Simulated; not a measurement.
# B₂+ (quartet): from Hartree-Fock to the top rungs at distance B1–B2 = 5.557 Å, cc-pVTZ

Aim: climb from Hartree-Fock through coupled cluster and multireference methods for B₂+ (quartet) at one geometry and basis, and see what each rung misses.

Program: an electronic-structure code, Gaussian basis. Level of theory: cc-pVTZ, core rule «outside noble gas», up to 2 orbitals frozen. These are calculated values, not measurements.

Plan: UHF; CCSD(T) on ROHF; CCSD(T) on UHF; BCCD(T) on ROHF; CISD as a restricted active space (open shells left free, so some higher excitations enter); CCSDT(Q) on ROHF; CCSDT(Q) on UHF; CASSCF and MRCISD+Q, 5 electrons in 5 orbitals; CASSCF and NEVPT2, 5 electrons in 5 orbitals; Full CI.

29 further runs of the same task are left out: 8 for a known fault of the program, 15 that didn't finish, 6 set aside as unsound or not needed. Runs told in other sessions of the task aren't counted.

### 1 The geometry

The geometry derives from a PBE0/def2-TZVP stationary point (not a proven minimum). One bond is set to the value named and the two fragments are kept rigid.

2 atoms, charge 1, spin multiplicity 4.

Atoms are counted from 1 here; the program's logs count them from 0.

No contacts short enough for the rule that draws bonds.

In the tables R marks a restricted open-shell determinant and U an unrestricted one; 'pair' is the active space of 5 electrons in 5 orbitals; energies count from the table's Hartree-Fock row.

### 2 UHF

Input file in.yaml:

```yaml
crystal:
  periodic: [false, false, false]
  atoms:
    - {symbol: B, position_ang: [0.000000, 0.000000, 0.000000]}
    - {symbol: B, position_ang: [0.000000, 0.000000, 5.557000]}
basis:
  gaussian: {orbitals: cc-pVTZ}
total_charge: 1
magnetization: {spin_polarized: true, initial_magnetization: 3}
hamiltonian: {xc: hf}
output: {orbitals: {seedname: orbitals}}
```

Launch:

```sh
$ dft run in.yaml --threads 1 --pin off --events-out ev --progress --plain --max-ram 2393MiB
```

Output:

```text
Functional definition: HF
  name "HF"
  cite "Fock, Z. Phys. 61, 126 (1930) doi:10.1007/BF01340294"
  parent pbe
  exchange = exact_x
  correlation = 0
506 factors; their error is unknown
mean field evaluation 1: about -1319.1604 eV, gradient 2.9e0 eV
mean field evaluation 2: about -1319.2547 eV, gradient 9.8e-1 eV
mean field evaluation 4: about -1319.2714 eV, gradient 2.5e-1 eV
mean field evaluation 8: about -1319.2934 eV, gradient 7.4e-2 eV
mean field evaluation 16: about -1319.2936 eV, gradient 1.3e-2 eV
mean field evaluation 32: about -1324.9131 eV, gradient 1.4e-4 eV
mean field evaluation 64: about -1324.8255 eV, gradient 4.5e-2 eV
mean field evaluation 96: about -1310.8880 eV, gradient 1.4e1 eV
mean field evaluation 128: about -1323.9490 eV, gradient 4.3e0 eV
mean field evaluation 160: about -1323.9102 eV, gradient 1.6e-2 eV
mean field evaluation 192: about -1323.8747 eV, gradient 2.9e0 eV
mean field evaluation 224: about -1323.4541 eV, gradient 2.8e0 eV
mean field evaluation 256: about -1319.2936 eV, gradient 1.3e-5 eV
mean field -1324.91307184 eV, -48.6896573319 hartree, gradient 7.8e-6 eV, S^2 3.750024; 4 other end points of the search recorded, 0 dependent functions left out
reference -1324.91307184 eV, -48.6896573319 hartree; 6, 3 occupied and 54, 57 virtual orbitals, 506 factors
Total energy: -1324.91307184 eV, -48.6896573319 hartree
```

It took 1.1 s on 1 thread of Arm Neoverse V1, shared host.

From the report: ⟨S²⟩ of the determinant 3.750 (pure quartet: 3.75).

### 3 CCSD(T) on ROHF

Input file in.yaml:

```yaml
crystal:
  periodic: [false, false, false]
  atoms:
    - {symbol: B, position_ang: [0.000000, 0.000000, 0.000000]}
    - {symbol: B, position_ang: [0.000000, 0.000000, 5.557000]}
basis:
  gaussian: {orbitals: cc-pVTZ}
total_charge: 1
magnetization: {spin_polarized: false, initial_magnetization: 3}
correlation: {method: ccsd_t, electrons: outside_noble_gas}
```

The command is unchanged.

Output, cut to the lines that bear on the results:

```text
Functional definition: HF
  name "HF"
  cite "Fock, Z. Phys. 61, 126 (1930) doi:10.1007/BF01340294"
  parent pbe
[...]
350 factors; integrals over basis functions are off by at most 7.6e-4 eV
[...]
mean field -1324.91241558 eV, -48.6896332146 hartree, gradient 1.0e-6 eV, S^2 3.750000; 23 other end points of the search recorded, 0 dependent functions left out
[...]
determinant -1324.91241558 eV, -48.6896332146 hartree, with singles and doubles -1327.01589116 eV, -48.7669345163 hartree
determinant -1324.82470083 eV, -48.6864097572 hartree, with singles and doubles -1326.92622287 eV, -48.7636392675 hartree
determinant -1323.88723726 eV, -48.6519586064 hartree, with singles and doubles -1325.93009165 eV, -48.7270321204 hartree
determinant -1323.84112928 eV, -48.6502641694 hartree, with singles and doubles -1325.91617368 eV, -48.7265206444 hartree
[...]
determinant -1323.22627802 eV, -48.6276688021 hartree, with singles and doubles -1325.79480965 eV, -48.7220605986 hartree
determinant -1319.16304613 eV, -48.4783477845 hartree, with singles and doubles -1325.70651777 eV, -48.7188159318 hartree
determinant -1324.91241558 eV, -48.6896332146 hartree, with singles and doubles -1326.97629774 eV, -48.7654794850 hartree
determinant -1324.82470083 eV, -48.6864097572 hartree, with singles and doubles -1326.88632854 eV, -48.7621731780 hartree
2 core orbitals not correlated: weight in the atoms' cores, before any rotation towards them, 1.000 or more for the frozen orbitals, at most 0.000 for the correlated occupied ones
reference -1324.91241558 eV, -48.6896332146 hartree; 4, 1 occupied and 54, 57 virtual orbitals, 350 factors
second order -1.28430860 eV of doubles, -0.00000059 eV of singles
cycle   1  -2.06388335 eV  change   -1.2e-6 eV  update   3.5e-6
perturbative correction -0.00324140 eV, -0.0001191194 hartree
Total energy: -1326.97954033 eV, -48.7655986479 hartree
```

Run time: 7.5 s. Hardware: 1 thread of Arm Neoverse V1, shared host.

From the report: correlation -2.0671 eV; T1 0.012; largest double amplitude 0.15.

### 4 CCSD(T) on UHF

Changes to in.yaml since step 3:

```diff
@@ -8,3 +8,3 @@
 total_charge: 1
-magnetization: {spin_polarized: false, initial_magnetization: 3}
+magnetization: {spin_polarized: true, initial_magnetization: 3}
 correlation: {method: ccsd_t, electrons: outside_noble_gas}
```

Same command.

Output, cut to the lines that bear on the results:

```text
Functional definition: HF
  name "HF"
  cite "Fock, Z. Phys. 61, 126 (1930) doi:10.1007/BF01340294"
  parent pbe
[...]
350 factors; integrals over basis functions are off by at most 7.6e-4 eV
[...]
mean field -1324.91307292 eV, -48.6896573714 hartree, gradient 6.5e-6 eV, S^2 3.750024; 28 other end points of the search recorded, 0 dependent functions left out
determinant -1324.91307292 eV, -48.6896573714 hartree, with singles and doubles -1327.02275672 eV, -48.7671868211 hartree
determinant -1324.82536480 eV, -48.6864341577 hartree, with singles and doubles -1326.93172598 eV, -48.7638415032 hartree
determinant -1323.99316454 eV, -48.6558513620 hartree, with singles and doubles -1325.93914516 eV, -48.7273648309 hartree
determinant -1323.91218029 eV, -48.6528752457 hartree, with singles and doubles -1325.84509419 eV, -48.7239085216 hartree
[...]
determinant -1323.49370806 eV, -48.6374966751 hartree, with singles and doubles -1325.77300926 eV, -48.7212594491 hartree
determinant -1319.29359343 eV, -48.4831453094 hartree, with singles and doubles -1325.69966887 eV, -48.7185642395 hartree
determinant -1324.91307292 eV, -48.6896573714 hartree, with singles and doubles -1326.97697032 eV, -48.7655042019 hartree
determinant -1324.82536480 eV, -48.6864341577 hartree, with singles and doubles -1326.88701257 eV, -48.7621983158 hartree
2 core orbitals not correlated: weight in the atoms' cores, before any rotation towards them, 1.000 or more for the frozen orbitals, at most 0.000 for the correlated occupied ones
reference -1324.91307292 eV, -48.6896573714 hartree; 4, 1 occupied and 54, 57 virtual orbitals, 350 factors
second order -1.28431102 eV of doubles, -0.00000000 eV of singles
cycle   1  -2.06389854 eV  change   -1.1e-6 eV  update   3.3e-6
perturbative correction -0.00324100 eV, -0.0001191045 hartree
Total energy: -1326.98021246 eV, -48.7656233483 hartree
```

Run time: 8.5 s. Hardware: 1 thread of Arm Neoverse V1, shared host.

From the report: ⟨S²⟩ of the determinant 3.750 (pure quartet: 3.75); correlation -2.0671 eV; T1 0.012; largest double amplitude 0.15.

### 5 BCCD(T) on ROHF

Changes to in.yaml since step 4:

```diff
@@ -8,3 +8,3 @@
 total_charge: 1
-magnetization: {spin_polarized: true, initial_magnetization: 3}
-correlation: {method: ccsd_t, electrons: outside_noble_gas}
+magnetization: {spin_polarized: false, initial_magnetization: 3}
+correlation: {method: bccd_t, electrons: outside_noble_gas}
```

Launched as before.

Output, cut to the lines that bear on the results:

```text
Functional definition: HF
  name "HF"
  cite "Fock, Z. Phys. 61, 126 (1930) doi:10.1007/BF01340294"
  parent pbe
[...]
350 factors; integrals over basis functions are off by at most 7.6e-4 eV
[...]
mean field -1324.91241558 eV, -48.6896332146 hartree, gradient 1.0e-6 eV, S^2 3.750000; 23 other end points of the search recorded, 0 dependent functions left out
[...]
determinant -1324.91241558 eV, -48.6896332146 hartree, with singles and doubles -1327.01589116 eV, -48.7669345163 hartree
determinant -1324.82470083 eV, -48.6864097572 hartree, with singles and doubles -1326.92622287 eV, -48.7636392675 hartree
determinant -1323.88723726 eV, -48.6519586064 hartree, with singles and doubles -1325.93009165 eV, -48.7270321204 hartree
determinant -1323.84112928 eV, -48.6502641694 hartree, with singles and doubles -1325.91617368 eV, -48.7265206444 hartree
[...]
determinant -1323.22627802 eV, -48.6276688021 hartree, with singles and doubles -1325.79480965 eV, -48.7220605986 hartree
determinant -1319.16304613 eV, -48.4783477845 hartree, with singles and doubles -1325.70651777 eV, -48.7188159318 hartree
determinant -1324.91241558 eV, -48.6896332146 hartree, with singles and doubles -1326.97629774 eV, -48.7654794850 hartree
determinant -1324.82470083 eV, -48.6864097572 hartree, with singles and doubles -1326.88632854 eV, -48.7621731780 hartree
2 core orbitals not correlated: weight in the atoms' cores, before any rotation towards them, 1.000 or more for the frozen orbitals, at most 0.000 for the correlated occupied ones
reference -1324.91241558 eV, -48.6896332146 hartree; 4, 1 occupied and 54, 57 virtual orbitals, 350 factors
second order -1.28430860 eV of doubles, -0.00000059 eV of singles
cycle   1  -2.06442069 eV  change   -5.4e-4 eV  update   8.6e-4
[...]
cycle   9  -2.06355462 eV  change   -1.0e-6 eV  update   2.3e-6
perturbative correction -0.00353318 eV, -0.0001298418 hartree
Total energy: -1326.97950337 eV, -48.7655972899 hartree
```

It took 7.5 s on 1 thread of Arm Neoverse V1, shared host.

From the report: correlation -2.0671 eV; largest double amplitude 0.15.

### 6 CISD as a restricted active space (open shells left free, so some higher excitations enter)

Changes to in.yaml since step 5:

```diff
@@ -9,2 +9,2 @@
 magnetization: {spin_polarized: false, initial_magnetization: 3}
-correlation: {method: bccd_t, electrons: outside_noble_gas}
+correlation: {active_space: {ras: {orbitals: [1, 3, 54], electrons: 5, max_holes: 2, max_particles: 2}, fixed_orbitals: true}}
```

Launched as before.

Output, cut to the lines that bear on the results:

```text
Functional definition: HF
  name "HF"
  cite "Fock, Z. Phys. 61, 126 (1930) doi:10.1007/BF01340294"
  parent pbe
[...]
350 factors; integrals over basis functions are off by at most 7.6e-4 eV
[...]
mean field -1324.91241558 eV, -48.6896332146 hartree, gradient 1.0e-6 eV, S^2 3.750000; 22 other end points of the search recorded, 0 dependent functions left out
reference -1324.91241558 eV, -48.6896332146 hartree; 6, 3 occupied and 54, 57 virtual orbitals, 350 factors
state -1326.92570461 eV, -48.7636202220 hartree
Total energy: -1326.92570461 eV, -48.7636202220 hartree
```

Run time: 2.9 s. Hardware: 1 thread of Arm Neoverse V1, shared host.

From the report: 12,564 determinants.

### 7 CCSDT(Q) on ROHF

Changes to in.yaml since step 6:

```diff
@@ -9,2 +9,2 @@
 magnetization: {spin_polarized: false, initial_magnetization: 3}
-correlation: {active_space: {ras: {orbitals: [1, 3, 54], electrons: 5, max_holes: 2, max_particles: 2}, fixed_orbitals: true}}
+correlation: {method: ccsdt_q, electrons: outside_noble_gas}
```

Launched as before.

Output, cut to the lines that bear on the results:

```text
Functional definition: HF
  name "HF"
  cite "Fock, Z. Phys. 61, 126 (1930) doi:10.1007/BF01340294"
  parent pbe
[...]
584 factors; integrals over basis functions are off by at most 1.5e-7 eV
[...]
mean field -1324.91242270 eV, -48.6896334764 hartree, gradient 1.9e-6 eV, S^2 3.750000; 23 other end points of the search recorded, 0 dependent functions left out
[...]
determinant -1324.91242270 eV, -48.6896334764 hartree, with singles and doubles -1327.01590691 eV, -48.7669350953 hartree
determinant -1324.82470770 eV, -48.6864100094 hartree, with singles and doubles -1326.92623805 eV, -48.7636398254 hartree
determinant -1323.88725024 eV, -48.6519590833 hartree, with singles and doubles -1325.93032546 eV, -48.7270407128 hartree
determinant -1323.84114177 eV, -48.6502646284 hartree, with singles and doubles -1325.91627518 eV, -48.7265243746 hartree
[...]
determinant -1323.22628720 eV, -48.6276691395 hartree, with singles and doubles -1325.79483069 eV, -48.7220613720 hartree
determinant -1319.16305381 eV, -48.4783480665 hartree, with singles and doubles -1325.70653442 eV, -48.7188165437 hartree
determinant -1324.91242270 eV, -48.6896334764 hartree, with singles and doubles -1326.97630695 eV, -48.7654798237 hartree
determinant -1324.82470770 eV, -48.6864100094 hartree, with singles and doubles -1326.88633813 eV, -48.7621735305 hartree
[...]
2 core orbitals not correlated: weight in the atoms' cores, before any rotation towards them, 1.000 or more for the frozen orbitals, at most 0.000 for the correlated occupied ones
reference -1324.91242270 eV, -48.6896334764 hartree; 4, 1 occupied and 54, 57 virtual orbitals, 584 factors
second order -1.28431711 eV of doubles, -0.00000059 eV of singles
cycle   1  -1.68598196 eV  change   -4.0e-1 eV  update   7.2e-2
[...]
cycle  27  -2.06849847 eV  change    3.4e-8 eV  update   4.0e-7
perturbative correction -0.00001227 eV, -0.0000004510 hartree
Total energy: -1326.98093345 eV, -48.7656498443 hartree
```

It took 30 s on 1 thread of Arm Neoverse V1, shared host; peak memory 0.34 GiB.

From the report: correlation -2.0685 eV; T1 0.014; largest double amplitude 0.15.

[end of part 1 of 2]
